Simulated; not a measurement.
Results of r²SCAN (plane waves, PAW) for spinel CdIn2S4.

Numerical settings: plane-wave cutoff 560 eV, 6×6×6 k mesh, Fermi–Dirac smearing 0.01 eV, scalar-relativistic PAW data made under PBE.

Results at a series of volumes:

```csv
V (Å³/atom),E − E_lowest (meV/atom),P (GPa)
22.306,9.25,3.31
22.771,2.23,1.56
23.236,0.00,0.01
23.700,2.04,-1.39
24.165,7.90,-2.63
```

### Question
Estimate the bulk modulus and its pressure derivative from these points.

### Answer
V0 = 23.237 Å³/atom, B0 = 73.6 GPa, B′ = 4.6 (fit to the energies at full precision).

Shape and atoms are relaxed at each volume.

Measured, for comparison: bulk modulus 78 GPa (temperature not stated, no zero-point or thermal correction, high-pressure X-ray diffraction (their note d); as tabulated in Krasnenko and Brik (2014), arXiv:1310.3228); equilibrium volume per atom 22.73 Å³/atom (temperature not stated, no zero-point or thermal correction; as tabulated in Krasnenko and Brik (2014), arXiv:1310.3228). Computed (rounded) less measured: bulk modulus -6 %, equilibrium volume per atom +2.2 %.

Note: the bulk modulus comes from volumes at which shape and atoms were relaxed.

Spin–orbit coupling is not included.
